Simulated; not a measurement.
**O3 (ozone): SVWN5/def2-SVP**

Aim: energy and gradient of O3 (ozone). 

Program for the calculation: unnamed code.

6 further runs of the same task are left out: 1 for a known fault of the program, 2 that didn't finish, 3 set aside as unsound or not needed.

### Step 1. The molecule

The species is O3 (3 atoms), meant as a singlet with charge 0. SMILES: `O=[O+][O-]`. The shape is that of a PBE0-D4/def2-TZVP optimisation.

Bond lengths: O1–O2 1.238 Å, O2–O3 1.238 Å. Angles: O1–O2–O3 118.4°.

### Step 2. Energy and gradient at SVWN5/def2-SVP

File run.yaml:

```yaml
basis:
  gaussian: {orbitals: def2-SVP}
crystal:
  periodic: [false, false, false]
  atoms:
    - {symbol: O, position_ang: [0.848700, -0.535900, 0.409500]}
    - {symbol: O, position_ang: [-0.228900, -0.317600, -0.159400]}
    - {symbol: O, position_ang: [-0.619800, 0.853500, -0.250100]}
hamiltonian: {xc: {name: SVWN5}}
accuracy: high
output: {forces: true, orbitals: {seedname: orbitals}}
```

On the command line:

```bash
$ dft run run.yaml --threads 1 --pin off --max-ram 2610MiB --events-out events.jsonl --progress --plain --runs-dir runs
```

Q: Predict the results. Wanted: total energy; dipole moment; HOMO energy; LUMO energy; HOMO–LUMO gap; largest force on an atom.

Computed results:

At SVWN5/def2-SVP:

| quantity | value |
| --- | --- |
| total energy | -223.67921 Eh |
| dipole moment | 0.60 D |
| HOMO energy | -7.52 eV |
| LUMO energy | -5.77 eV |
| HOMO–LUMO gap | 1.75 eV |
| largest force on an atom | 0.636 eV/Å |

Mulliken charges run from -0.10 on O1 to +0.19 on O2. The largest force is 0.64 eV/Å: the shape isn't a stationary point for this species at this level. Experiment gives 0.53 D for the dipole moment (NIST CCCBDB), so the computed value is 0.07 D (13 %) too high.

**Sources of the measured values.**

From NIST CCCBDB, for the gas: dipole moment 0.53 D.

Run time: the run behind this (3 atoms in its input) took 0.99 s of wall time on one thread of Arm Neoverse V1. The host was shared, and the program was a development build.
